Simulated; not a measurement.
bcc Ta, treated with PBEsol (plane waves, PAW).

Run with plane-wave cutoff 520 eV, 24×24×24 k mesh, Fermi–Dirac smearing 0.05 eV, scalar-relativistic PAW data made under PBE.

Pressure at four volumes; x = ln(V/17.658 Å³). One pressure is withheld.

```tsv
V (Å³/atom)	x	P (GPa)
16.598	-0.0619	?
16.951	-0.0409	9.24
17.658	0.0000	0.02
18.717	0.0582	-10.80
```

**Question.** Pass a parabola P(x) through the three rows shown, estimate the bulk modulus and its pressure derivative near zero pressure, and predict the withheld pressure.

**Answer.** Slopes between the rows: (0.02 − (9.24))/(0.0000 − (-0.0409)) = -225.43 and (-10.80 − (0.02))/(0.0582 − (0.0000)) = -185.91 GPa. Their difference over the span 0.0991 is c = 39.52/0.0991 = 398.8 GPa, so P(x) = 9.24 + (-225.43)(x − (-0.0409)) + 398.8 (x − (-0.0409))(x − (0.0000)). At the middle row B = −dP/dx = −[-225.43 + 398.8 × 0.0409] = 209.1 GPa, and B′ = dB/dP = 2c/B = 3.8. At x = -0.0619 the parabola gives 14.49 GPa; the run gives 14.58 GPa. The Birch–Murnaghan fit to the energies at all volumes has B0 = 208 GPa and B′ = 3.9.

Measured, for comparison: bulk modulus 198 GPa (corrected for temperature and zero-point phonon effects, sources range from 194 to 203; as tabulated in Levämäki et al. (2014), arXiv:1402.3671). Computed less measured: bulk modulus +5 % (+2.5 % to +7 % over the range).

Spin–orbit coupling is not included.
